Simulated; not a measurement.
CuAu (L1₀ or tetragonal B2, space group No. 123), DFT-PBE with PAW potentials, all energies at zero smearing, with the estimated change up to a 700 eV cutoff added, with one set of potentials and settings (totals compare only within such a set). Cell of 2 atoms (1 Cu, 1 Au): -19774.613 eV.

```
element             reference phase  E (eV/atom)
-------  --------------------------  -----------
Cu       Fm-3m, 1 atoms in the cell   -6625.1757
Au       Fm-3m, 1 atoms in the cell  -13149.3277
```

Formation energy per atom, worked out: (-19774.613 − 1×(-6625.1757) − 1×(-13149.3277))/2 = -0.055 eV/atom (-5 kJ per mol of atoms), at 0 K, without zero-point energy or fitted corrections.

Measured, for comparison: ΔH_f (eV/atom) -0.09 [room temperature; 320 K; as given in Niraj K. Nepal, Santosh Adhikari, Jefferson E. Bates et al., Physical review. B. (2019), arXiv:1905.09348] against -0.05. The calculation is for a static lattice.

Space group P4/mmm (L1₀ or tetragonal B2). The cell was relaxed with PBE under the symmetry of its start. No spin polarisation was allowed. The references are the lowest solids computed at this level, not always the standard phases. Spin–orbit coupling is left out wherever it is not named.

Potentials: the later of the program's two PAW sets.
